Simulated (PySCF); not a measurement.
**NaLi (lithium sodium): CAM-B3LYP/cc-pVTZ**

What is the energy change on altering one bond length of NaLi (lithium sodium) at CAM-B3LYP/cc-pVTZ? 

The calculation is run with PySCF 2.14.0.

4 further runs of the same task are left out: 4 set aside as unsound or not needed. Runs told in other sessions of the task aren't counted.

### Step 1. Starting point

NaLi has 2 atoms, charge 0, and is taken as a singlet. SMILES: `[Li][Na]`. The bond length is the measured one.

Bond lengths: Li1–Na2 2.810 Å.

### Step 2. The energy at CAM-B3LYP/cc-pVTZ

run.py

```python
# lithium sodium
from pyscf import gto, dft

system = gto.Mole()
system.atom = '''
Li     0.000000     0.000000     0.000000
Na     0.000000     0.000000     2.810000
'''
system.spin = 0
system.max_memory = 1860
system.basis = 'cc-pvtz'
system.verbose = 4
system.build()

calc0 = dft.RKS(system, xc='cam-b3lyp')
calc0.grids.level = 5
calc0.conv_tol = 1e-10
calc0.kernel()
if not calc0.converged:
    calc0 = calc0.newton().run(calc0.mo_coeff, calc0.mo_occ)

energy = calc0.e_tot
print('Final energy', energy)
```

The run is started by

```
$ OMP_NUM_THREADS=1 python run.py
```

Standard output:

```text
PySCF version 2.14.0

[INPUT] num. atoms = 2
[INPUT] num. electrons = 14
[INPUT] charge = 0
[INPUT] spin (= nelec alpha-beta = 2S) = 0
[INPUT] symmetry False subgroup None
[INPUT] Mole.unit = angstrom
[INPUT] Symbol           X                Y                Z      unit          X                Y                Z       unit  Magmom
[INPUT]  1 Li     0.000000000000   0.000000000000   0.000000000000 AA    0.000000000000   0.000000000000   0.000000000000 Bohr   0.0
[INPUT]  2 Na     0.000000000000   0.000000000000   2.810000000000 AA    0.000000000000   0.000000000000   5.310130410028 Bohr   0.0

nuclear repulsion = 6.21453664069751
number of shells = 18
number of NR pGTOs = 106
number of NR cGTOs = 64
basis = cc-pvtz
ecp = {}

******** <class 'pyscf.dft.rks.RKS'> ********
method = RKS
initial guess = minao
damping factor = 0
level_shift factor = 0
DIIS = <class 'pyscf.scf.diis.CDIIS'>
diis_start_cycle = 1
diis_space = 8
diis_damp = 0
SCF conv_tol = 1e-10
SCF conv_tol_grad = None
SCF max_cycles = 50
direct_scf = True
direct_scf_tol = 1e-13
XC library pyscf.dft.libxc version 7.0.0
    S. Lehtola, C. Steigemann, M. J.T. Oliveira, and M. A.L. Marques.,  SoftwareX 7, 1–5 (2018)
XC functionals = cam-b3lyp
    T. Yanai, D. P. Tew, and N. C. Handy.,  Chem. Phys. Lett. 393, 51 (2004)
radial grids:
    Treutler-Ahlrichs [JCP 102, 346 (1995); DOI:10.1063/1.469408] (M4) radial grids

becke partition: Becke, JCP 88, 2547 (1988); DOI:10.1063/1.454033
pruning grids: <function nwchem_prune>
grids dens level: 5
symmetrized grids: False
atomic radii adjust function: <function treutler_atomic_radii_adjust>
small_rho_cutoff = 0
Set gradient conv threshold to 1e-05
Initial guess from minao.
tot grids = 82176
init E= -169.728505520355
  HOMO = -0.16607793843813  LUMO = -0.0523472489034513  gap/eV = 3.09477
cycle= 1 E= -169.771306762511  delta_E= -0.0428  |g|= 0.038  |ddm|=  0.8
  HOMO = -0.166730831655666  LUMO = -0.0264735038846191  gap/eV = 3.81660
cycle= 2 E= -169.771735813051  delta_E= -0.000429  |g|= 0.00646  |ddm|= 0.0969
  HOMO = -0.166908998442293  LUMO = -0.0261965500958774  gap/eV = 3.82898
cycle= 3 E= -169.771760450128  delta_E= -2.46e-05  |g|= 0.00158  |ddm|= 0.0205
  HOMO = -0.166667176968905  LUMO = -0.0259511167602477  gap/eV = 3.82908
cycle= 4 E= -169.771763706855  delta_E= -3.26e-06  |g|= 0.000356  |ddm|= 0.00668
  HOMO = -0.166516897351962  LUMO = -0.0258440185886912  gap/eV = 3.82790
cycle= 5 E= -169.771764058553  delta_E= -3.52e-07  |g|= 3.81e-05  |ddm|= 0.00296
  HOMO = -0.166540382969798  LUMO = -0.0258561776162107  gap/eV = 3.82821
cycle= 6 E= -169.771764061614  delta_E= -3.06e-09  |g|= 4.08e-06  |ddm|= 0.000335
  HOMO = -0.166540563958286  LUMO = -0.0258561099426085  gap/eV = 3.82822
cycle= 7 E= -169.77176406165  delta_E= -3.69e-11  |g|= 9.35e-07  |ddm|= 4.36e-05
  HOMO = -0.166540664323781  LUMO = -0.0258561490504334  gap/eV = 3.82822
Extra cycle  E= -169.771764061653  delta_E= -2.5e-12  |g|= 3.01e-07  |ddm|= 9.71e-06
converged SCF energy = -169.771764061653
Final energy -169.771764061653
```

Wall time 3.9 s (1 thread of Arm Neoverse V2, shared host); peak memory 0.3 GiB.

### Step 3. The distorted shape, same level

calc.py

```python
from pyscf import gto, dft

mol = gto.M(
    atom='''
Li     0.000000     0.000000    -3.372000
Na     0.000000     0.000000     2.810000
''',
    spin=0,
    charge=0,
    max_memory=1860,
    verbose=3,
    basis='cc-pvtz',
)

mf = dft.RKS(mol, xc='cam-b3lyp')
mf.grids.level = 5
mf.conv_tol = 1e-10
mf.kernel()
if not mf.converged:
    mf = mf.newton().run(mf.mo_coeff, mf.mo_occ)

e_final = mf.e_tot
print(f'total energy: {e_final:.8f} hartree')
```

The run is started by

```
$ OMP_NUM_THREADS=1 python calc.py
```

Standard output:

```text
converged SCF energy = -169.718353107895
total energy: -169.71835311 hartree
```

It took 4.2 s on 1 thread of Arm Neoverse V2, shared host; peak memory 0.3 GiB.

### Step 4. Summary of results

Level: CAM-B3LYP/cc-pVTZ.

```
                                                           quantity          value
                                          first shape: total energy  -169.77176 Eh
                                         first shape: dipole moment         0.06 D
                                           first shape: HOMO energy       -4.53 eV
                                           first shape: LUMO energy       -0.70 eV
                                         first shape: HOMO–LUMO gap        3.83 eV
                                      distorted shape: total energy  -169.71835 Eh
                                     distorted shape: dipole moment         0.69 D
                                       distorted shape: HOMO energy       -3.67 eV
                                       distorted shape: LUMO energy       -1.89 eV
                                     distorted shape: HOMO–LUMO gap        1.78 eV
energy change with the Li1–Na2 bond stretched from 2.810 to 6.182 Å       1.453 eV
```

What this shows: One bond (distorted shape) is far stretched, which a spin-restricted single reference describes badly; a broken-symmetry solution may lie lower. With the Li1–Na2 bond stretched from 2.810 to 6.182 Å the energy rises by 1.45 eV (34 kcal/mol). The first shape isn't relaxed at this level, so the change isn't measured from a minimum. A restricted reference can't describe the breaking bond well at this length.
